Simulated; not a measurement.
**C4H2N: geometry optimisation from a Python script**

What geometry does C4H2N take? A script is to give a geometry optimisation; the system is C4H2N. SMILES: [CH2]C#CC#N.

Computed with an electronic-structure code through its Python package. Level of theory: PBE/6-31G*.

## 1. The system

Bond lengths: C1–C2 1.463 Å, C2–C3 1.205 Å, C3–C4 1.412 Å, C4–N5 1.157 Å, C1–H6 1.110 Å, C1–H7 1.109 Å. Angles: C1–C2–C3 180.0°, C2–C1–H6 109.5°, C2–C1–H7 109.5°, H6–C1–H7 109.5°, C2–C3–C4 180.0°, C3–C4–N5 180.0°.

The script holds or builds the structure itself.

## 2. Script

Contents of c4h2n.py:

```python
# -*- coding: utf-8 -*-
"""Minimum-energy structure of C4H2N."""

import dft as az
from ase import Atoms
import numpy as np


def main():
    atoms = Atoms(["C", "C", "C", "C", "N", "H", "H"], positions=[
        [-1.4419, -0.8907, 0.6678],
        [-0.2502, -0.2785, 0.0802],
        [0.7318, 0.2258, -0.404],
        [1.8818, 0.8166, -0.9711],
        [2.8244, 1.3007, -1.4359],
        [-2.3481, -0.3736, 0.2904],
        [-1.3979, -0.8005, 1.7727],
    ])
    mol = az.Crystal.molecule_from_ase(atoms)

    calc = (
        mol.calculation()
        .basis(gaussian="6-31G*")
        .functional("pbe")
        .spin("collinear", total=1)
    )
    symbols = [site.symbol for site in mol.cartesian_sites]
    start = np.array([site.position_ang for site in mol.cartesian_sites], dtype=float)
    def progress(event):
        if event["event"] == "relax_step":
            row = event["data"]
            print(f"step {row['step']:3d}  E = {row['lagrangian_ev']:.6f} eV  largest force component {row['allowed_force_max_ev_ang']:.4f} eV/A")


    rep = calc.relax(force_tolerance=0.02).session().plan().execute(on_event=progress).report
    end = np.array(rep["positions_ang"])

    print(f"E = {rep['free_energy_ev']:.6f} eV = {rep['free_energy_ev'] / 27.211386246:.7f} Ha")
    print("converged:", rep["converged"], " doubts:", rep["published_state_doubts"] or "none")

    print("final positions (A) and the move of each atom")
    for symbol, xyz, old in zip(symbols, end, start):
        print(f"{symbol:2s} {xyz[0]:10.5f} {xyz[1]:10.5f} {xyz[2]:10.5f}   {np.linalg.norm(xyz - old):7.4f}")
    with open("c4h2n_opt.xyz", "w") as handle:
        handle.write(f"{len(symbols)}\nrelaxed C4H2N\n")
        handle.writelines(f"{s:2s} {x:11.6f} {y:11.6f} {z:11.6f}\n" for s, (x, y, z) in zip(symbols, end))


if __name__ == "__main__":
    main()
```

## 3. Launch

Launch:

```
$ python c4h2n.py
```

Q: Predict the main results. Wanted: total energy; dipole moment; <S²> of the mean field; moves of the relaxation; energy gained; last largest force component.

As calculated:

| quantity | value |
| --- | --- |
| total energy | -5659.9133 eV |
| dipole moment | 4.37 D |
| <S²> of the mean field (pure state) | 0.766 (0.75) |
| moves of the relaxation | 6 |
| energy gained | 0.781 eV |
| last largest force component | 0.0081 eV/Å |

**Reading.** The relaxed geometry gives a rotational constant C of 2151.1 MHz for the commonest isotopes; measured is 2177.78 MHz (quoted in “Laboratory observation and astronomical search of 1-cyano propargyl radical, HCCCHCN”, 2021, arxiv:2110.15890), a miss of -1.2 %. Ground-state constants hold zero-point motion. The relaxation took 6 moves; the largest shift is 0.305 Å, of atom 1 (C). Reading the output:
- The end point is the stationary point reached from this start; no frequency run checks that it is a minimum, and the basis set is modest.
- The species is open-shell (spin multiplicity 2).

**Sources of the measured values.**

From “Laboratory observation and astronomical search of 1-cyano propargyl radical, HCCCHCN”, 2021, arxiv:2110.15890, for the gas of C4H2N: rotational constant 2177.78 MHz.

Two timed runs behind this (inputs of 7 atoms) needed 24 s of wall time each, on one thread of Arm Neoverse V1. The hosts were shared, and the program was a development build.
